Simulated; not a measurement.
# AlBCl+ (quintet): one geometry, many settings

Aim: run AlBCl+ (quintet) at one geometry under a spread of methods and options, and see what each costs and gives.

The runs use an electronic-structure code, Gaussian basis; the settings change from run to run.

28 further runs of the same task are left out: 7 for a known fault of the program, 6 that didn't finish, 15 set aside as unsound or not needed.

### Step 1. The geometry

The geometry is a PBE0/def2-TZVP stationary point (not a proven minimum) of the parent state, kept for this charge and spin.

3 atoms, charge 1, spin multiplicity 5.

Atoms are counted from 1 here; the program's logs count them from 0.

Bond lengths: Al1–B2 1.930 Å, B2–Cl3 1.700 Å. Angles: Al1–B2–Cl3 180.0°.

### Step 2. HF/STO-3G

Contents of in.yaml:

```yaml
crystal:
  periodic: [false, false, false]
  atoms:
    - {symbol: Al, position_ang: [0.000000, 0.000000, 1.853400]}
    - {symbol: B, position_ang: [0.000000, 0.000000, -0.076600]}
    - {symbol: Cl, position_ang: [0.000000, 0.000000, -1.776800]}
basis:
  gaussian: {orbitals: STO-3G}
total_charge: 1
magnetization: {spin_polarized: false, initial_magnetization: 4}
hamiltonian: {xc: hf}
scf: {lower_state_search: off}
output: {orbitals: {seedname: orbitals}}
```

Launch:

```
$ dft run in.yaml --threads 1 --pin off --events-out ev --progress --plain --max-ram 2393MiB
```

Standard output:

```text
Functional definition: HF
  name "HF"
  cite "Fock, Z. Phys. 61, 126 (1930) doi:10.1007/BF01340294"
  parent pbe
  exchange = exact_x
  correlation = 0
these checks for a lower state are left out or cut short: stability, starts, cluster_reference, orbital_swaps, neighbouring_geometries, increment
251 factors; integrals over basis functions are off by at most 1.5e-4 eV
mean field evaluation 1: about -19520.8794 eV, gradient 1.6e1 eV
mean field evaluation 2: about -19520.9242 eV, gradient 1.6e1 eV
mean field evaluation 4: about -19523.5924 eV, gradient 1.0e1 eV
mean field evaluation 8: about -19524.5126 eV, gradient 1.2e-1 eV
mean field -19524.51307874 eV, -717.5126214535 hartree, gradient 1.3e-6 eV, S^2 6.000000; 0 other end points of the search recorded, 0 dependent functions left out
reference -19524.51307874 eV, -717.5126214535 hartree; 19, 15 occupied and 4, 8 virtual orbitals, 251 factors
Total energy: -19524.51307874 eV, -717.5126214535 hartree
Checks for a lower state left out: stability, starts, cluster_reference, orbital_swaps, neighbouring_geometries, increment
```

Wall time 0.51 s (1 thread of AMD EPYC, shared host).

### Step 3. HF/def2-SVP

Edit in.yaml of step 2 so:

```diff
@@ -7,3 +7,3 @@
 basis:
-  gaussian: {orbitals: STO-3G}
+  gaussian: {orbitals: def2-SVP}
 total_charge: 1
@@ -11,3 +11,3 @@
 hamiltonian: {xc: hf}
-scf: {lower_state_search: off}
-output: {orbitals: {seedname: orbitals}}
+accuracy: high
+output: {forces: true, orbitals: {seedname: orbitals}}
```

Same command.

Standard output:

```text
Functional definition: HF
  name "HF"
  cite "Fock, Z. Phys. 61, 126 (1930) doi:10.1007/BF01340294"
  parent pbe
  exchange = exact_x
  correlation = 0
889 factors; integrals over basis functions are off by at most 3.9e-9 eV
mean field evaluation 1: about -19737.1124 eV, gradient 1.3e1 eV
mean field evaluation 2: about -19737.1956 eV, gradient 1.3e1 eV
mean field evaluation 4: about -19738.5279 eV, gradient 2.3e0 eV
mean field evaluation 8: about -19738.5920 eV, gradient 2.3e-1 eV
mean field evaluation 16: about -19738.5934 eV, gradient 9.4e-9 eV
mean field evaluation 32: about -19738.7877 eV, gradient 1.9e-8 eV
mean field -19738.78774069 eV, -725.3870700396 hartree, gradient 2.7e-8 eV, S^2 6.000000; 2 other end points of the search recorded, 0 dependent functions left out
the calculation of the forces begins
reference -19738.78774069 eV, -725.3870700396 hartree; 19, 15 occupied and 31, 35 virtual orbitals, 889 factors
Total energy: -19738.78774069 eV, -725.3870700396 hartree
Atom 0 at     0.000000     0.000000     1.853400 Å, force     0.000000    -0.000000     1.588934 eV/Å
Atom 1 at     0.000000     0.000000    -0.076600 Å, force    -0.000000     0.000000    -2.050260 eV/Å
Atom 2 at     0.000000     0.000000    -1.776800 Å, force    -0.000000     0.000000     0.461325 eV/Å
Dipole moment:     0.000000    -0.000000     1.570076 e Å
```

Wall time 5.5 s (1 thread of AMD EPYC, shared host).

### Step 4. HF/def2-mTZVP

Edit in.yaml of step 3 so:

```diff
@@ -7,3 +7,3 @@
 basis:
-  gaussian: {orbitals: def2-SVP}
+  gaussian: {orbitals: def2-mTZVP}
 total_charge: 1
@@ -11,3 +11,2 @@
 hamiltonian: {xc: hf}
-accuracy: high
-output: {forces: true, orbitals: {seedname: orbitals}}
+output: {orbitals: {seedname: orbitals}}
```

The command is unchanged.

Standard output:

```text
Functional definition: HF
  name "HF"
  cite "Fock, Z. Phys. 61, 126 (1930) doi:10.1007/BF01340294"
  parent pbe
  exchange = exact_x
  correlation = 0
554 factors; integrals over basis functions are off by at most 1.2e-3 eV
mean field evaluation 1: about -19742.0023 eV, gradient 1.8e1 eV
mean field evaluation 2: about -19742.0215 eV, gradient 1.8e1 eV
mean field evaluation 4: about -19744.9745 eV, gradient 4.0e0 eV
mean field evaluation 8: about -19745.5980 eV, gradient 3.1e-1 eV
mean field evaluation 16: about -19744.1855 eV, gradient 5.4e0 eV
mean field evaluation 32: about -19745.6662 eV, gradient 1.5e0 eV
mean field -19745.69628132 eV, -725.6409542247 hartree, gradient 1.6e-5 eV, S^2 6.000000; 1 other end points of the search recorded, 0 dependent functions left out
reference -19745.69628132 eV, -725.6409542247 hartree; 19, 15 occupied and 44, 48 virtual orbitals, 554 factors
Total energy: -19745.69628132 eV, -725.6409542247 hartree
```

Wall time 4.8 s (1 thread of AMD EPYC, shared host).

### Step 5. CCSD(T) on UHF/STO-3G

Contents of in.yaml:

```yaml
crystal:
  periodic: [false, false, false]
  atoms:
    - {symbol: Al, position_ang: [0.000000, 0.000000, 1.853400]}
    - {symbol: B, position_ang: [0.000000, 0.000000, -0.076600]}
    - {symbol: Cl, position_ang: [0.000000, 0.000000, -1.776800]}
basis:
  gaussian: {orbitals: STO-3G, fitting: {mean_field: def2-universal-jkfit}}
total_charge: 1
magnetization: {spin_polarized: true, initial_magnetization: 4}
correlation: {method: ccsd_t, electrons: valence}
output: {forces: true}
```

The command is unchanged.

Standard output:

```text
Functional definition: HF
  name "HF"
  cite "Fock, Z. Phys. 61, 126 (1930) doi:10.1007/BF01340294"
  parent pbe
  exchange = exact_x
  correlation = 0
331 factors; integrals over basis functions are off by at most 9.1e-3 eV
mean field evaluation 1: about -19520.4209 eV, gradient 1.5e1 eV
mean field evaluation 2: about -19523.5525 eV, gradient 6.1e0 eV
mean field evaluation 4: about -19524.2503 eV, gradient 1.3e0 eV
mean field evaluation 8: about -19524.3722 eV, gradient 7.7e-4 eV
mean field evaluation 16: about -19524.3717 eV, gradient 1.2e-1 eV
mean field evaluation 32: about -19524.3692 eV, gradient 4.1e-1 eV
mean field evaluation 64: about -19523.4458 eV, gradient 3.4e0 eV
mean field evaluation 96: about -19523.4237 eV, gradient 2.0e0 eV
mean field -19524.95533590 eV, -717.5288741042 hartree, gradient 1.6e-6 eV, S^2 6.054461; 5 other end points of the search recorded, 0 dependent functions left out
determinant -19524.95533590 eV, -717.5288741042 hartree, with singles and doubles -19526.39476178 eV, -717.5817720297 hartree
determinant -19524.37216410 eV, -717.5074429361 hartree, with singles and doubles -19525.99448109 eV, -717.5670619858 hartree
determinant -19524.95533590 eV, -717.5288741042 hartree, with singles and doubles -19526.39381318 eV, -717.5817371691 hartree
determinant -19524.37216410 eV, -717.5074429361 hartree, with singles and doubles -19525.99801789 eV, -717.5671919605 hartree
11 core orbitals not correlated: weight in the atoms' cores, before any rotation towards them, 0.999 or more for the frozen orbitals, at most 0.000 for the correlated occupied ones
reference -19524.95533590 eV, -717.5288741042 hartree; 8, 4 occupied and 4, 8 virtual orbitals, 331 factors
second order -0.84964738 eV of doubles, -0.00000000 eV of singles
cycle   1  -1.43848421 eV  change   -6.9e-6 eV  update   2.8e-6
cycle   2  -1.43848969 eV  change   -5.5e-6 eV  update   1.5e-6
cycle   3  -1.43849123 eV  change   -1.5e-6 eV  update   6.0e-7
perturbative correction -0.02907280 eV, -0.0010684058 hartree
the calculation of the forces begins
mean field evaluation 128: about -19524.9553 eV, gradient 1.6e-6 eV
Total energy: -19526.42289993 eV, -717.5828060877 hartree
Atom 0 at     0.000000     0.000000     1.853400 Å, force     0.000000    -0.000000    -0.981881 eV/Å
Atom 1 at     0.000000     0.000000    -0.076600 Å, force    -0.000000     0.000000     8.886185 eV/Å
Atom 2 at     0.000000     0.000000    -1.776800 Å, force     0.000000    -0.000000    -7.904304 eV/Å
Dipole moment:    -0.000000     0.000000     0.731399 e Å
```

Run time: 6.5 s. Hardware: 1 thread of AMD EPYC, shared host.

From the report: ⟨S²⟩ of the determinant 6.054 (pure quintet: 6.00); correlation -1.4676 eV; T1 0.026; largest double amplitude 0.09.

### Step 6. MRCISD+Q(8,6)/6-31G

Contents of in.yaml:

```yaml
crystal:
  periodic: [false, false, false]
  atoms:
    - {symbol: Al, position_ang: [0.000000, 0.000000, 1.853400]}
    - {symbol: B, position_ang: [0.000000, 0.000000, -0.076600]}
    - {symbol: Cl, position_ang: [0.000000, 0.000000, -1.776800]}
basis:
  gaussian: {orbitals: 6-31G, fitting: {mean_field: def2-universal-jkfit}}
total_charge: 1
magnetization: {spin_polarized: false, initial_magnetization: 4}
correlation: {method: fic_mrcisd_q, electrons: outside_noble_gas, active_space: {window: {electrons: 8, orbitals: 6}}}
```

Launched as before.

Standard output:

```text
Functional definition: HF
  name "HF"
  cite "Fock, Z. Phys. 61, 126 (1930) doi:10.1007/BF01340294"
  parent pbe
  exchange = exact_x
  correlation = 0
331 factors; integrals over basis functions are off by at most 1.2e-3 eV
mean field evaluation 1: about -19740.1526 eV, gradient 1.4e1 eV
mean field evaluation 2: about -19741.3935 eV, gradient 9.7e0 eV
mean field evaluation 4: about -19742.5087 eV, gradient 2.4e0 eV
mean field evaluation 8: about -19742.6979 eV, gradient 5.3e-3 eV
mean field evaluation 16: about -19742.6081 eV, gradient 2.9e0 eV
mean field evaluation 32: about -19742.1789 eV, gradient 3.7e0 eV
mean field -19743.27607383 eV, -725.5520132400 hartree, gradient 2.4e-6 eV, S^2 6.000000; 6 other end points of the search recorded, 0 dependent functions left out
reference -19743.27607383 eV, -725.5520132400 hartree; 19, 15 occupied and 16, 20 virtual orbitals, 331 factors
state -19743.28281168 eV, -725.5522608517 hartree
contracted CI cycle   1: correlation 0.00000000 eV, 0.0000000000 hartree, residual 1.07e1 eV
contracted CI cycle   2: correlation -2.43977843 eV, -0.0896602036 hartree, residual 2.38e0 eV
contracted CI cycle   3: correlation -2.59354121 eV, -0.0953108816 hartree, residual 8.08e-1 eV
contracted CI cycle   4: correlation -2.61235461 eV, -0.0960022612 hartree, residual 2.92e-1 eV
contracted CI cycle   5: correlation -2.61451413 eV, -0.0960816219 hartree, residual 1.12e-1 eV
contracted CI cycle   6: correlation -2.61483001 eV, -0.0960932303 hartree, residual 5.05e-2 eV
contracted CI cycle   7: correlation -2.61489919 eV, -0.0960957728 hartree, residual 2.04e-2 eV
contracted CI cycle   8: correlation -2.61491013 eV, -0.0960961749 hartree, residual 8.87e-3 eV
contracted CI cycle   9: correlation -2.61491202 eV, -0.0960962443 hartree, residual 3.66e-3 eV
contracted CI cycle  10: correlation -2.61491236 eV, -0.0960962566 hartree, residual 1.47e-3 eV
state -19743.28281168 eV, -725.5522608517 hartree; corrected -19746.11292041 eV, -725.6562654290 hartree
state -19742.70902975 eV, -725.5311747543 hartree
contracted CI cycle   1: correlation 0.00000000 eV, 0.0000000000 hartree, residual 1.13e1 eV
contracted CI cycle   2: correlation -2.46384031 eV, -0.0905444612 hartree, residual 2.49e0 eV
contracted CI cycle   3: correlation -2.65747003 eV, -0.0976602225 hartree, residual 1.11e0 eV
contracted CI cycle   4: correlation -2.69643299 eV, -0.0990920845 hartree, residual 4.36e-1 eV
contracted CI cycle   5: correlation -2.70306808 eV, -0.0993359196 hartree, residual 2.03e-1 eV
contracted CI cycle   6: correlation -2.70440809 eV, -0.0993851642 hartree, residual 9.19e-2 eV
contracted CI cycle   7: correlation -2.70475084 eV, -0.0993977599 hartree, residual 4.47e-2 eV
contracted CI cycle   8: correlation -2.70482236 eV, -0.0994003883 hartree, residual 2.04e-2 eV
contracted CI cycle   9: correlation -2.70483641 eV, -0.0994009045 hartree, residual 9.50e-3 eV
contracted CI cycle  10: correlation -2.70483917 eV, -0.0994010061 hartree, residual 3.84e-3 eV
contracted CI cycle  11: correlation -2.70483957 eV, -0.0994010208 hartree, residual 1.37e-3 eV
contracted CI cycle  12: correlation -2.70483962 eV, -0.0994010226 hartree, residual 4.58e-4 eV
state -19742.70902975 eV, -725.5311747543 hartree; corrected -19745.65248632 eV, -725.6393447881 hartree
state -19743.28281168 eV, -725.5522608517 hartree; corrected -19746.11292041 eV, -725.6562654290 hartree
Total energy: -19746.11292041 eV, -725.6562654290 hartree
```

Wall time 13 s (1 thread of AMD EPYC, shared host).

From the report: 4 determinants; active occupations 2.00, 2.00, 1.00, 1.00, 1.00, 1.00.

### Step 7. BCCD(T) on ROHF/cc-pVDZ

Contents of in.yaml:

```yaml
crystal:
  periodic: [false, false, false]
  atoms:
    - {symbol: Al, position_ang: [0.000000, 0.000000, 1.853400]}
    - {symbol: B, position_ang: [0.000000, 0.000000, -0.076600]}
    - {symbol: Cl, position_ang: [0.000000, 0.000000, -1.776800]}
basis:
  gaussian: {orbitals: cc-pVDZ}
total_charge: 1
magnetization: {spin_polarized: false, initial_magnetization: 4}
correlation: {method: bccd_t, electrons: outside_noble_gas}
scf: {lower_state_search: off}
```

Same command.

Standard output:

```text
Functional definition: HF
  name "HF"
  cite "Fock, Z. Phys. 61, 126 (1930) doi:10.1007/BF01340294"
  parent pbe
  exchange = exact_x
  correlation = 0
these checks for a lower state are left out or cut short: stability, starts, cluster_reference, orbital_swaps, neighbouring_geometries, increment
509 factors; integrals over basis functions are off by at most 9.5e-4 eV
mean field evaluation 1: about -19742.0792 eV, gradient 1.6e1 eV
mean field evaluation 2: about -19742.1927 eV, gradient 1.6e1 eV
mean field evaluation 4: about -19745.0531 eV, gradient 4.2e0 eV
mean field evaluation 8: about -19745.6555 eV, gradient 1.2e0 eV
mean field evaluation 16: about -19745.6918 eV, gradient 2.3e-6 eV
mean field -19745.69182449 eV, -725.6407904394 hartree, gradient 2.3e-6 eV, S^2 6.000000; 0 other end points of the search recorded, 0 dependent functions left out
11 core orbitals not correlated: weight in the atoms' cores, before any rotation towards them, 1.000 or more for the frozen orbitals, at most 0.000 for the correlated occupied ones
reference -19745.69182449 eV, -725.6407904394 hartree; 8, 4 occupied and 31, 35 virtual orbitals, 509 factors
second order -5.31029190 eV of doubles, -0.02784251 eV of singles
cycle   1  -5.75448597 eV  change   -4.2e-1 eV  update   7.8e-2
cycle   2  -5.93669374 eV  change   -1.8e-1 eV  update   3.2e-2
cycle   3  -5.99533196 eV  change   -5.9e-2 eV  update   2.4e-2
cycle   4  -5.98412721 eV  change    1.1e-2 eV  update   1.1e-2
cycle   5  -5.98267435 eV  change    1.5e-3 eV  update   6.1e-3
cycle   6  -5.98409595 eV  change   -1.4e-3 eV  update   3.2e-3
cycle   7  -5.98474070 eV  change   -6.4e-4 eV  update   1.6e-3
cycle   8  -5.98513026 eV  change   -3.9e-4 eV  update   7.3e-4
cycle   9  -5.98520630 eV  change   -7.6e-5 eV  update   2.9e-4
cycle  10  -5.98509180 eV  change    1.1e-4 eV  update   1.3e-4
cycle  11  -5.98511357 eV  change   -2.2e-5 eV  update   5.1e-5
cycle  12  -5.98512036 eV  change   -6.8e-6 eV  update   2.2e-5
cycle  13  -5.98513155 eV  change   -1.1e-5 eV  update   7.9e-6
perturbative correction -0.23510672 eV, -0.0086400124 hartree
Total energy: -19751.91206275 eV, -725.8693799794 hartree
Checks for a lower state left out: stability, starts, cluster_reference, orbital_swaps, neighbouring_geometries, increment
```

Run time: 4.9 s. Hardware: 1 thread of AMD EPYC, shared host.

From the report: correlation -6.2202 eV; largest double amplitude 0.09.

### Step 8. BCCD(T) on ROHF/cc-pVDZ

Edit in.yaml of step 7 so:

```diff
@@ -10,3 +10,2 @@
 magnetization: {spin_polarized: false, initial_magnetization: 4}
-correlation: {method: bccd_t, electrons: outside_noble_gas}
-scf: {lower_state_search: off}
+correlation: {method: bccd_t, electrons: valence}
```

The command is unchanged.

Standard output:

```text
Functional definition: HF
  name "HF"
  cite "Fock, Z. Phys. 61, 126 (1930) doi:10.1007/BF01340294"
  parent pbe
  exchange = exact_x
  correlation = 0
509 factors; integrals over basis functions are off by at most 9.5e-4 eV
mean field evaluation 1: about -19742.0792 eV, gradient 1.6e1 eV
mean field evaluation 2: about -19742.1927 eV, gradient 1.6e1 eV
mean field evaluation 4: about -19745.0531 eV, gradient 4.2e0 eV
mean field evaluation 8: about -19745.6555 eV, gradient 1.2e0 eV
mean field evaluation 16: about -19745.6918 eV, gradient 2.3e-6 eV
mean field evaluation 32: about -19741.9866 eV, gradient 2.5e1 eV
mean field evaluation 64: about -19738.4013 eV, gradient 2.2e1 eV
mean field evaluation 96: about -19741.9365 eV, gradient 8.9e0 eV
mean field evaluation 128: about -19741.4507 eV, gradient 4.0e-4 eV
mean field evaluation 160: about -19741.5200 eV, gradient 9.7e0 eV
mean field evaluation 192: about -19745.4576 eV, gradient 2.7e-3 eV
mean field evaluation 224: about -19742.7036 eV, gradient 3.4e-1 eV
mean field evaluation 256: about -19741.2807 eV, gradient 5.8e0 eV
mean field evaluation 288: about -19741.4512 eV, gradient 2.3e-1 eV
mean field -19745.69182449 eV, -725.6407904394 hartree, gradient 2.3e-6 eV, S^2 6.000000; 5 other end points of the search recorded, 0 dependent functions left out
mean field evaluation 320: about -19745.7411 eV, gradient 4.5e-1 eV
determinant -19745.69182449 eV, -725.6407904394 hartree, with singles and doubles -19751.69540273 eV, -725.8614178704 hartree
determinant -19745.45764882 eV, -725.6321846424 hartree, with singles and doubles -19751.79061236 eV, -725.8649167596 hartree
determinant -19742.70507962 eV, -725.5310295901 hartree, with singles and doubles -19748.62461110 eV, -725.7485683594 hartree
determinant -19742.43505380 eV, -725.5211063242 hartree, with singles and doubles -19748.21325016 eV, -725.7334511236 hartree
determinant -19742.35290961 eV, -725.5180875806 hartree, with singles and doubles -19748.27577116 eV, -725.7357487281 hartree
determinant -19745.69182449 eV, -725.6407904394 hartree, with singles and doubles -19751.70082381 eV, -725.8616170915 hartree
determinant -19745.45764882 eV, -725.6321846424 hartree, with singles and doubles -19751.79086841 eV, -725.8649261692 hartree
mean field evaluation 352: about -19745.3438 eV, gradient 5.5e-1 eV
11 core orbitals not correlated: weight in the atoms' cores, before any rotation towards them, 1.000 or more for the frozen orbitals, at most 0.000 for the correlated occupied ones
reference -19745.45764882 eV, -725.6321846424 hartree; 8, 4 occupied and 31, 35 virtual orbitals, 509 factors
second order -5.29868181 eV of doubles, -0.16303049 eV of singles
cycle   1  -6.33222241 eV  change    1.0e-3 eV  update   8.6e-3
cycle   2  -6.33120129 eV  change    1.0e-3 eV  update   2.2e-3
cycle   3  -6.32995019 eV  change    1.3e-3 eV  update   1.3e-3
cycle   4  -6.32965626 eV  change    2.9e-4 eV  update   5.4e-4
cycle   5  -6.32975792 eV  change   -1.0e-4 eV  update   2.8e-4
cycle   6  -6.32977797 eV  change   -2.0e-5 eV  update   1.1e-4
cycle   7  -6.32978969 eV  change   -1.2e-5 eV  update   3.6e-5
cycle   8  -6.32979711 eV  change   -7.4e-6 eV  update   1.3e-5
perturbative correction -0.19191230 eV, -0.0070526471 hartree
Total energy: -19751.97935824 eV, -725.8718530429 hartree
```

It took 26 s on 1 thread of AMD EPYC, shared host.

From the report: correlation -6.5217 eV; largest double amplitude 0.06.

(Part 1 of 2 ends here.)
